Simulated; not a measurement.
Input:

InSb:
Space group F-43m (No. 216); a = 6.635 Å, b = 6.635 Å, c = 6.635 Å, α = 90.00°, β = 90.00°, γ = 90.00°

```
atom  site  symmetry       x       y       z
----  ----  --------  ------  ------  ------
In      4a      -43m  0.0000  0.0000  0.0000
Sb      4c      -43m  0.2500  0.2500  0.2500
```
(The calculation used a cell of 2 atoms; values per cell refer to that cell.)

This is the PBE-relaxed structure.

Q: All from PBE (plane waves, PAW), unless another level is named. Estimate the electronic character.

A: no gap, with almost no states at the Fermi level (zero-gap or semimetallic).

Q: Give the formation energy from the elements (no fitted shifts).

A: -0.13 eV/atom.

The PBE relaxation kept the symmetry of its start. The measured gap is 0.26 eV (E0, Γ; static lattice; as given in arXiv:2302.06325), which this level misses. The references are the lowest solids computed at this level, not always the standard phases. Scalar-relativistic: spin–orbit coupling is off unless named, which matters more the heavier the elements.

Potentials: the later of the program's two PAW sets.
